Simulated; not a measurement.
According to PBE+D3(BJ) (plane waves, PAW), Nb in the bcc (W type) structure (Im-3m) relaxes to a = 3.267 Å.

Electronic character: metallic (no gap).

The bulk modulus is 1790 kbar.

Measured, for comparison: a (Å) 3.294 [static lattice; 0 K; as given in Daniel Mejia-Rodriguez, S. B. Trickey, Physical review. B. (2018), arXiv:1807.09216] against 3.267; B₀ (GPa) 173 [static lattice; 0 K; as given in Daniel Mejia-Rodriguez, S. B. Trickey, Physical review. B. (2018), arXiv:1807.09216] against 179. The calculation is for a static lattice.

Symmetry was held in the PBE+D3(BJ) relaxation. No spin polarisation was allowed. The pairwise dispersion correction was not fitted to metals. Scalar-relativistic: spin–orbit coupling is off unless named, which matters more the heavier the elements.

Potentials: the later of the program's two PAW sets.
